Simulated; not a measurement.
Nb (bcc (W type)): measured values beside static-lattice DFT from the program (plane waves, PAW), each functional on its own relaxed cell.

Basis and source of the measured values:
- a, V: static lattice; 0 K; static lattice: zero-point anharmonic expansion removed; as given in Daniel Mejia-Rodriguez, S. B. Trickey, Physical review. B. (2018), arXiv:1807.09216

```
quantity     measured         LDA    PBE  PBE+D3(BJ)  PBEsol  r²SCAN  r²SCAN+D4
-----------  --------  ----------  -----  ----------  ------  ------  ---------
a (Å)           3.294  (withheld)  3.309       3.267   3.270   3.302      3.297
V (Å³/atom)     17.87  (withheld)  18.11       17.43   17.48   18.01      17.92
```

### Question
What belongs in the gaps?

### Answer

- a (Å), LDA: 3.248
- V (Å³/atom), LDA: 17.13

Errors where the measurement is reduced to the static lattice: a: LDA -1.4 %, PBE 0.5 %, PBE+D3(BJ) -0.8 %, PBEsol -0.7 %, r²SCAN 0.3 %, r²SCAN+D4 0.1 %; V: LDA -4.2 %, PBE 1.4 %, PBE+D3(BJ) -2.5 %, PBEsol -2.2 %, r²SCAN 0.8 %, r²SCAN+D4 0.3 %.

All cells were relaxed under the symmetry of their starts (and spin orders); stability against distortions was not tested throughout. Rows with no word on spin ran without spin polarisation. Scalar-relativistic: spin–orbit coupling is off unless named, which matters more the heavier the elements.

Potentials: the earlier of the program's two PAW sets. The files were generated under PBE; for other functionals the program regenerates the frozen cores, and for LDA and PBEsol the local potential too.

The program is a plane-wave DFT code.
